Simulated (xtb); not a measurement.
**C3H6O (oxetane) at GFN2-xTB**

Wanted: an optimisation with harmonic vibrations of C3H6O (oxetane). 

The calculation is run with xtb 6.7.1.

12 further runs of the same task are left out: 12 set aside as unsound or not needed.

### Step 1. The structure to begin with

C3H6O: 10 atoms, total charge 0, spin state singlet. As SMILES, `C1COC1`. The shape is that of a PBE0-D4/def2-TZVP optimisation. The run starts from this shape.

Bond lengths: C1–C2 1.532 Å, C2–O3 1.434 Å, C1–C4 1.532 Å, O3–C4 1.434 Å, C1–H5 1.089 Å, C1–H6 1.089 Å, C2–H7 1.095 Å, C2–H8 1.095 Å, C4–H9 1.095 Å, C4–H10 1.095 Å. Some angles: C1–C2–O3 91.9°, C2–C1–C4 84.4°, C2–O3–C4 91.7°, C1–C4–O3 91.9°, C1–C2–H7 115.7°, C1–C2–H8 115.8°, O3–C2–H7 111.7°, O3–C2–H8 111.8°, C2–C1–H5 115.3°, C2–C1–H6 115.5°.

### Step 2. An optimisation with harmonic vibrations at GFN2-xTB

detailed.inp

```
$chrg 0
$spin 0
$end
```

geom.xyz

```xyz
10

C     -0.599130     0.517750    -0.075190
C     -0.419380    -0.997090     0.061270
O      1.008280    -0.871970     0.109830
C      0.930030     0.555770     0.001820
H     -1.025190     0.851830    -1.020120
H     -1.121860     1.003500     0.747450
H     -0.819130    -1.441330     0.978800
H     -0.745780    -1.595590    -0.795340
H      1.348230     1.052830     0.883310
H      1.443940     0.924300    -0.891830
```

Launch:

```console
$ xtb geom.xyz --gfn 2 --ohess vtight --input detailed.inp > out.txt 2> xtb.err
```

**Question.** What will come out? Wanted: total energy at the end; dipole moment; HOMO energy; LUMO energy; HOMO–LUMO gap; dispersion energy; mean polarisability; lowest harmonic wavenumber; highest harmonic wavenumber.

**Answer.** As computed:

Level: GFN2-xTB.

```
                      quantity          value
       total energy at the end   -13.51275 Eh
                 dipole moment         2.12 D
                   HOMO energy      -10.76 eV
                   LUMO energy       -0.53 eV
                 HOMO–LUMO gap       10.23 eV
             dispersion energy  -10.49 kJ/mol
mean polarisability (D4 model)     39.8 bohr³
    lowest harmonic wavenumber       126 cm⁻¹
   highest harmonic wavenumber      3034 cm⁻¹
             zero-point energy   223.1 kJ/mol
```

At the final geometry: Bond lengths: C1–C2 1.531 Å, C2–O3 1.430 Å, C1–C4 1.531 Å, O3–C4 1.430 Å, C1–H5 1.086 Å, C1–H6 1.086 Å, C2–H7 1.094 Å, C2–H8 1.094 Å, C4–H9 1.094 Å, C4–H10 1.094 Å. Some angles: C1–C2–O3 91.5°, C2–C1–C4 84.7°, C2–O3–C4 92.3°, C1–C4–O3 91.5°, C1–C2–H7 115.7°, C1–C2–H8 115.8°, O3–C2–H7 111.7°, O3–C2–H8 111.7°, C2–C1–H5 115.1°, C2–C1–H6 115.2°. All 24 modes are real, so the shape is a minimum at this level. The measured dipole moment is 1.94 D (NIST CCCBDB); the computed value is 0.18 D (9 %) too high.

**Sources of the measured values.**

NIST CCCBDB quotes, for the gas: dipole moment 1.94 D.

The xtb run behind this (10 atoms in its input) took 0.37 s of wall time on one thread of AMD EPYC 7R43 (Zen 3). The host was shared with other jobs.
